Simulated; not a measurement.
# C3H7N: geometry at several levels

The task, for C3H7N: geometry at several levels.

Computed with an electronic-structure code (the levels named in each step, unless a step's input says otherwise).

## (1) The system as given

Bond lengths: C1–C2 1.534 Å, C2–N3 1.465 Å, C1–C4 1.534 Å, N3–C4 1.465 Å, C1–H5 1.087 Å, C1–H6 1.086 Å, C2–H7 1.092 Å, C2–H8 1.096 Å, N3–H9 1.013 Å, C4–H10 1.096 Å, C4–H11 1.092 Å. Angles (14 of 21 angles, heavy atoms first): C1–C2–N3 89.4°, C2–C1–C4 86.4°, C2–N3–C4 91.6°, C1–C4–N3 89.4°, C1–C2–H7 116.7°, C1–C2–H8 113.1°, N3–C2–H7 112.5°, N3–C2–H8 115.1°, C2–C1–H5 116.3°, C2–C1–H6 113.3°, C4–C1–H5 116.2°, C4–C1–H6 113.4°, C2–N3–H9 116.5°, C4–N3–H9 116.4°.

Coordinates:

```xyz
11

C    -0.0625    1.0255   -0.3826
C     1.0439    0.0848    0.1122
N     0.0689   -1.0077    0.1683
C    -1.0503   -0.0710    0.0371
H    -0.1524    1.9768    0.1352
H    -0.0351    1.1928   -1.4553
H     1.8621   -0.1195   -0.5818
H     1.4629    0.3840    1.0801
H     0.0813   -1.5816    1.0036
H    -1.5767    0.1579    0.9711
H    -1.7778   -0.3902   -0.7123
```

## (2) A rough first relaxation, PBE-D4/def2-SVP

File input.yaml:

```yaml
crystal:
  periodic: [false, false, false]
  atoms:
    - { symbol: C, position_ang: [-0.06252, 1.02549, -0.38262] }
    - { symbol: C, position_ang: [1.0439, 0.08476, 0.11222] }
    - { symbol: "N", position_ang: [0.06891, -1.00773, 0.16834] }
    - { symbol: C, position_ang: [-1.05028, -0.07102, 0.03712] }
    - { symbol: H, position_ang: [-0.15241, 1.97683, 0.13523] }
    - { symbol: H, position_ang: [-0.03514, 1.19284, -1.45531] }
    - { symbol: H, position_ang: [1.86209, -0.11945, -0.5818] }
    - { symbol: H, position_ang: [1.46286, 0.38396, 1.08011] }
    - { symbol: H, position_ang: [0.08129, -1.58155, 1.00356] }
    - { symbol: H, position_ang: [-1.57671, 0.15787, 0.97112] }
    - { symbol: H, position_ang: [-1.77777, -0.3902, -0.71231] }
basis:
  gaussian: { orbitals: def2-SVP }
hamiltonian:
  xc: pbe
  dispersion: d4
relax:
  f_tol: 0.03
  max_steps: 200
```

The run is started by

```console
dft run input.yaml --threads 4 --pin off --max-ram 10240MiB --backend cpu --events-out ev --progress --plain --runs-dir out
```

The runs that follow: Relaxation, r2SCAN-D4/def2-TZVPP; Relaxation, B3LYP-D4/def2-TZVPP.

Before running it: what results should come out? Wanted: C1–C2 at B3LYP-D4/def2-TZVPP; C1–C4 at B3LYP-D4/def2-TZVPP; C2–N3 at B3LYP-D4/def2-TZVPP.

As calculated:

```
                    quantity    value
C1–C2 at B3LYP-D4/def2-TZVPP  1.545 Å
C1–C4 at B3LYP-D4/def2-TZVPP  1.545 Å
C2–N3 at B3LYP-D4/def2-TZVPP  1.482 Å
```

In words: The C–C distance spreads over 0.003 Å, from r2SCAN-D4/def2-TZVPP (shortest) to B3LYP-D4/def2-TZVPP. Against the measured dipole moment of C3H7N, 1.34 D (NIST CCCBDB Release 22 (SRD 101), experimental dipoles), the calculated 1.25 D is off by -6.8 %. That is B3LYP-D4/def2-TZVPP.

**Sources of the measured values.**

From NIST CCCBDB Release 22 (SRD 101), experimental dipoles, for the gas of C3H7N: dipole moment 1.34 D.

Time and hardware: 3 timed runs behind this (inputs of 11 atoms) needed 7.9 to 38 s of wall time each, on 4 threads of AMD EPYC (Zen 3). Among them: r2SCAN-D4/def2-TZVPP relaxation, 34 s; B3LYP-D4/def2-TZVPP relaxation, 38 s. The times give a sense of scale, and aren't a controlled comparison. The hosts were shared, so the times are rough. The program was a development build.
